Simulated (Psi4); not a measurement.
**C3H4 (propyne): wB97X/def2-SVPD**

Aim: the vertical singlet–triplet gap of C3H4 (propyne) at wB97X/def2-SVPD, from 2 runs. 

Program for the calculation: Psi4 1.11.

3 further runs of the same task are left out: 3 set aside as unsound or not needed.

**Experimental background.**

From NIST CCCBDB, for the gas: dipole moment 0.78 D.

How close the calculation comes is told below.

### 1 The structure to begin with

The species is C3H4 (7 atoms), meant as a singlet with charge 0. SMILES: `C#CC`. Geometry: relaxed at PBE0-D4/def2-TZVP.

Bond lengths: C1–C2 1.200 Å, C2–C3 1.449 Å, C1–H4 1.064 Å, C3–H5 1.093 Å, C3–H6 1.093 Å, C3–H7 1.093 Å. Angles: C1–C2–C3 180.0°, C2–C1–H4 180.0°, C2–C3–H5 110.9°, C2–C3–H6 110.9°, C2–C3–H7 110.9°, H5–C3–H6 108.0°, H5–C3–H7 108.0°, H6–C3–H7 108.0°.

### 2 Energy and gradient at wB97X/def2-SVPD

job.inp

```
memory 2200 MB

molecule {
  0 1
  C     -1.347190    -0.669570    -0.791960
  C     -0.396330    -0.196990    -0.233110
  C      0.752130     0.373790     0.442180
  H     -2.190260    -1.088470    -1.287720
  H      1.261230     1.096880    -0.199350
  H      0.449670     0.887820     1.357540
  H      1.470770    -0.403460     0.712420
  units angstrom
  symmetry c1
  no_reorient
  no_com
}

set {
  basis def2-SVPD
  puream true
  e_convergence 1e-09
  d_convergence 1e-08
  scf_type pk
  dft_radial_points 99
  dft_spherical_points 590
}

energy_value, wavefunction = gradient('wb97x', return_wfn=True)
oeprop(wavefunction, 'QUADRUPOLE', 'DIPOLE', 'LOWDIN_CHARGES', title='WB97X')
```

On the command line:

```
$ psi4 job.inp job.out -n 1
```

job.out:

```text
[...]
  Running in c1 symmetry.
[...]
  Nuclear repulsion =   58.945343781628985
[...]
  Multiplicity = 1
[...]
  Nalpha       = 11
  Nbeta        = 11
[...]
    Number of basis functions: 92
[...]
   @RKS iter   1:  -116.42180916636941   -6.78251e-01   4.81351e-03 ADIIS/DIIS
[...]
   @RKS iter  10:  -116.53553055568976   -7.56017e-12   4.26434e-09 DIIS
[...]
    Orbital Energies [Eh]
    ---------------------
    Doubly Occupied:
       1A    -10.294103     2A    -10.276685     3A    -10.262072
       4A     -0.907773     5A     -0.822763     6A     -0.639507
       7A     -0.566247     8A     -0.545393     9A     -0.545393
      10A     -0.374803    11A     -0.374803
[...]
  @RKS Final Energy:  -116.53553055568976
   => Energetics <=
    Nuclear Repulsion Energy =             58.9453437816289849
    One-Electron Energy =                -271.7569509242514414
    Two-Electron Energy =                 108.3639255835160782
    DFT Exchange-Correlation Energy =     -12.0878489965833928
    Empirical Dispersion Energy =           0.0000000000000000
    VV10 Nonlocal Energy =                  0.0000000000000000
    Total Energy =                       -116.5355305556897605
[...]
  -Total Gradient:
     Atom            X                  Y                   Z
    ------   -----------------  -----------------  -----------------
       1        0.007097372544     0.003523036542     0.004185775135
       2       -0.005860943887    -0.002911488762    -0.003459063262
       3       -0.004001339396    -0.001991119719    -0.002347230612
       4        0.006344903308     0.003155771009     0.003725580859
       5       -0.001979986108    -0.002829808168     0.002521181040
       6        0.001206639746    -0.002004254437    -0.003583308922
       7       -0.002805432028     0.003058778824    -0.001048378739
[...]
 Multipole Moments:
 ------------------------------------------------------------------------------------
     Multipole            Electronic (a.u.)      Nuclear  (a.u.)        Total (a.u.)
 ------------------------------------------------------------------------------------
 L = 1.  Multiply by 2.5417464519 to convert [e a0] to [Debye]
 Dipole X            :          9.6153974           -9.3672401            0.2481573
 Dipole Y            :          4.7793795           -4.6560017            0.1233778
 Dipole Z            :          5.6533935           -5.5075123            0.1458812
 Magnitude           :                                                    0.3131859
 L = 2.  Multiply by 1.3450342976 to convert [e a0^2] to [Debye ang]
 Quadrupole XX       :        -97.8684649           85.6323308          -12.2361341
 Quadrupole XY       :        -38.6131069           39.7844397            1.1713329
[...]
```

Run time: 19 s. Hardware: 1 thread of AMD EPYC 9R45 (Zen 5), shared host; peak memory 1.4 GiB.

### 3 The triplet

input.in

```
memory 2.2 GB

molecule mol {
  0 3
  C     -1.347190    -0.669570    -0.791960
  C     -0.396330    -0.196990    -0.233110
  C      0.752130     0.373790     0.442180
  H     -2.190260    -1.088470    -1.287720
  H      1.261230     1.096880    -0.199350
  H      0.449670     0.887820     1.357540
  H      1.470770    -0.403460     0.712420
  symmetry c1
}

set {
  reference            uks
  puream               true
  e_convergence        1e-09
  d_convergence        1e-08
  scf_type             pk
  dft_radial_points    99
  dft_spherical_points 590
  maxiter              100
}

E, wfn = gradient("wb97x/def2-SVPD", return_wfn=True)
oeprop(wfn, "MAYER_INDICES", "DIPOLE", "LOWDIN_CHARGES")
print_variables()
```

On the command line:

```
$ psi4 -i input.in -o input.out -n 1
```

input.out, shortened:

```text
[...]
  Running in c1 symmetry.
[...]
  Nuclear repulsion =   58.945343781628985
[...]
  Multiplicity = 3
[...]
  Nalpha       = 12
  Nbeta        = 10
[...]
    Number of basis functions: 92
[...]
   @UKS iter   1:  -116.18658184214478   -4.43023e-01   4.71467e-03 ADIIS/DIIS
[...]
   @UKS iter  83:  -116.31966711678636   -1.20792e-12   5.08285e-09 DIIS
[...]
   @S^2 Observed:                2.007344042E+00
[...]
  @UKS Final Energy:  -116.31966711678636
   => Energetics <=
    Nuclear Repulsion Energy =             58.9453437816289849
    One-Electron Energy =                -271.3153099810760978
    Two-Electron Energy =                 108.1641154973691386
    DFT Exchange-Correlation Energy =     -12.1138164147083920
    Empirical Dispersion Energy =           0.0000000000000000
    VV10 Nonlocal Energy =                  0.0000000000000000
    Total Energy =                       -116.3196671167863627
[...]
  -Total Gradient:
     Atom            X                  Y                   Z
    ------   -----------------  -----------------  -----------------
       1        0.201769943618     0.099227748131     0.116790037344
       2       -0.211788461469    -0.101259223587    -0.117483339045
       3        0.013884102460     0.009797064138     0.013222977506
       4        0.005087274342     0.002505269633     0.002932380684
       5       -0.002663847747    -0.005806632617     0.002563915143
       6       -0.001883468874    -0.008818228202    -0.014233378202
       7       -0.004403714142     0.004354907253    -0.003797563320
[...]
 Multipole Moments:
 ------------------------------------------------------------------------------------
     Multipole            Electronic (a.u.)      Nuclear  (a.u.)        Total (a.u.)
 ------------------------------------------------------------------------------------
 L = 1.  Multiply by 2.5417464519 to convert [e a0] to [Debye]
 Dipole X            :         -1.6893657            1.9502263            0.2608606
 Dipole Y            :         -0.8536776            0.9693508            0.1156733
 Dipole Z            :         -1.0178901            1.1466301            0.1287399
 Magnitude           :                                                    0.3130536
[...]
```

Run time: 2.3 min. Hardware: 1 thread of AMD EPYC 9R45 (Zen 5), shared host; peak memory 1.4 GiB.

### 4 Results

Level: wB97X/def2-SVPD.

| quantity | value |
| --- | --- |
| singlet: total energy | -116.53553 Eh |
| singlet: dipole moment | 0.80 D |
| singlet: HOMO energy | -10.20 eV |
| singlet: LUMO energy | 2.60 eV |
| singlet: HOMO–LUMO gap | 12.80 eV |
| singlet: largest force on an atom | 0.461 eV/Å |
| triplet: total energy | -116.31967 Eh |
| triplet: dipole moment | 0.80 D |
| triplet: HOMO energy (highest over α and β) | -4.32 eV |
| triplet: LUMO energy (lowest over α and β) | -2.15 eV |
| triplet: ⟨S²⟩ | 2.007 |
| triplet: largest force on an atom | 13.499 eV/Å |
| vertical energy of the triplet above the singlet | 5.874 eV |

**Reading.** At this shape the triplet lies 5.87 eV (135 kcal/mol) above the singlet. The largest force (singlet) is 0.46 eV/Å: the shape isn't a stationary point for this species at this level. At wB97X/def2-SVPD: The measured dipole moment is 0.78 D (NIST CCCBDB); the computed value is 0.02 D (2.1 %) too high.
